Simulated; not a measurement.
We consider wurtzite BeO, described by rVV10 (plane waves, PAW).

Settings: plane-wave cutoff 520 eV, 18×18×8 k mesh (along the axes of the cell as run), Fermi–Dirac smearing 0.01 eV, scalar-relativistic PAW data made under PBE.

Shape and atoms are relaxed at each volume.

The direct gap at Γ against volume; x = 100 ln(V/7.045 Å³). One gap is withheld.

```json
[
 {"V (Å³/atom)": "6.763", "x": "-4.09", "gap (eV)": "7.884"},
 {"V (Å³/atom)": "6.904", "x": "-2.02", "gap (eV)": "7.662"},
 {"V (Å³/atom)": "7.045", "x": "0.00", "gap (eV)": "7.449"},
 {"V (Å³/atom)": "7.186", "x": "1.98", "gap (eV)": "7.241"},
 {"V (Å³/atom)": "7.327", "x": "3.92", "gap (eV)": "?"}
]
```

Q: Fit a straight line to the rows shown, give the volume deformation potential and predict the withheld gap.

A: Means of the 4 rows: x̄ = -1.032, ȳ = 7.5590 eV. Σ(x − x̄)(y − ȳ) = -2.1670 and Σ(x − x̄)² = 20.465, so the slope is -0.1059 eV per unit of x, and dE_g/d ln V = -10.6 eV. At x = 3.92: 7.5590 + (-0.1059) × (3.92 − (-1.032)) = 7.035 eV. The run gives 7.041 eV, 0.006 eV above the line, as the curve bends the same way over all rows.

Measured, for comparison: band gap 11.29 eV (zero-point renormalisation of 699 meV (computed, non-adiabatic AHC, without the lattice-expansion part) added back here; inputs from Miglio et al. (2020), arXiv:2011.12765). Computed (rounded) less measured: band gap -3.84 eV.

Note: the bulk modulus comes from volumes at which shape and atoms were relaxed.

The program is a first-principles code.
